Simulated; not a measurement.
Computed properties of MoSe₂

MoSe2:
```
CELL_PARAMETERS angstrom
      3.24820     0.00000     0.00000
     -1.62410     2.81302     0.00000
      0.00000     0.00000    12.74192
ATOMIC_POSITIONS crystal
  Mo 0.66667 0.33333 0.75000
  Mo 0.33333 0.66667 0.25000
  Se 0.33333 0.66667 0.88007
  Se 0.66667 0.33333 0.11993
  Se 0.66667 0.33333 0.38007
  Se 0.33333 0.66667 0.61993
```

Space group P6_3/mmc (No. 194); conventional cell a = 3.2482 Å, b = 3.2482 Å, c = 12.7419 Å, α = 90.00°, β = 90.00°, γ = 120.00°.

Method: plane-wave PAW LDA. Geometry: relaxed at this level of theory. Other levels are named where they apply.

Cell and energy:

```yaml
volume_per_atom: 19.40 Å³
density: 7.24 g/cm³
Formation energy from the elements (no fitted shifts): -0.73 eV/atom
```

Electronic structure:

```yaml
band_gap: 0.72 eV (indirect)
valence_band_maximum: at Γ
conduction_band_minimum: on the K–Γ line, 45 % of the way from K (6 equivalent valleys)
smallest_direct_gap_on_the_standard_path: 1.52 eV
electron_effective_mass: 0.44, 0.44, 0.64 mₑ (principal values)
hole_effective_mass: 0.79, 0.79, 1.4 mₑ (principal values)
```

Mechanics:

```yaml
Bulk modulus (Birch–Murnaghan fit): 40.1 GPa
Pressure derivative B′: 14.0
Elastic constants (relaxed ions, GPa): C11 = 196, C12 = 44.9, C13 = 13.2, C33 = 52.5, C44 = 20.6
mechanical_stability: stable (all eigenvalues of C positive)
hill_bulk_and_shear_moduli: 53.6 and 40.2 GPa
Young's modulus: 96.4 GPa
Poisson's ratio: 0.20
debye_temperature_from_the_elastic_constants: 288 K
```

Dielectric response:

```yaml
Electronic dielectric constant ε∞ (DFPT): 16.8 (xx = yy), 8.80 (zz)
Static dielectric constant ε0 (ions relaxed, cell fixed): 17.3 (xx = yy), 8.95 (zz)
Born charges (a third of the trace): Mo -1.63, Se +0.82 e
```

Phonons:

```yaml
Highest zone-centre frequency (without LO–TO term): 357 cm⁻¹
zone_centre_stability: no imaginary mode at Γ
dynamical_stability_on_the_path: stable (no imaginary branch)
zero_point_energy: 38.4 meV/atom
Vibrational entropy at 300 K: 28.7 J/(K·mol of atoms)
```

Measured values beside these (the calculation is for a static lattice, so differences also hold thermal and zero-point effects unless the basis says static lattice):

| quantity | measured | LDA | basis and source |
|---|---|---|---|
| gap (eV) | 1.09 | 0.72 (no spin–orbit coupling) | bulk 2H; room temperature; as given in Carlos M. O. Bastos, Rafael Besse, Juarez L. F. Da Silva et al., Physical Review Materials (2019), arXiv:1903.08112 |
| a (Å) | 3.289 | 3.248 | room temperature; 300 K; as given in arXiv:1605.07067 |
| c (Å) | 12.927 | 12.742 | room temperature; 300 K; as given in arXiv:1605.07067 |

The LDA relaxation kept the symmetry of its start. The run is not spin-polarised. A crystal of weakly bound layers computed without a dispersion correction: the cell and the soft elastic constants depend strongly on that. The references are the lowest solids computed at this level, not always the standard phases. Spin–orbit coupling is left out wherever it is not named.

Potentials: the earlier of the program's two PAW sets. The files were generated under PBE; for other functionals the program regenerates the frozen cores, and for LDA and PBEsol the local potential too.
